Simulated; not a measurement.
Question: BaTiO₃ (cubic perovskite, Pm-3m) is relaxed with DFT-PBEsol with PAW potentials. What lattice parameters of the conventional cell result?

Answer: a = 3.970 Å.

Question: Is it a metal or does it have a gap at this level?

Answer: A gap of 1.82 eV, indirect.

Measured, for comparison: gap (eV) 3.20 [temperature not stated; as given in Yu-ichiro Matsushita, Kazuma Nakamura, Atsushi Oshiyama, Physical Review B (2011), arXiv:1104.2769] against 1.82 (1.80 with spin–orbit coupling); HSE06 3.26; a (Å) 4.001 [high temperature; as given in Yubo Zhang, Jianwei Sun, John P. Perdew et al., Physical review. B. (2017), arXiv:1702.04817] against 3.970. The calculation is for a static lattice.

This is a known high-temperature phase of the composition, computed here at zero pressure and temperature. The PBEsol relaxation kept the symmetry of its start; its stability against distortions is not shown here. No spin polarisation was allowed. Spin–orbit coupling is left out wherever it is not named.

Potentials: the earlier of the program's two PAW sets. The files were generated under PBE; for other functionals the program regenerates the frozen cores, and for LDA and PBEsol the local potential too.
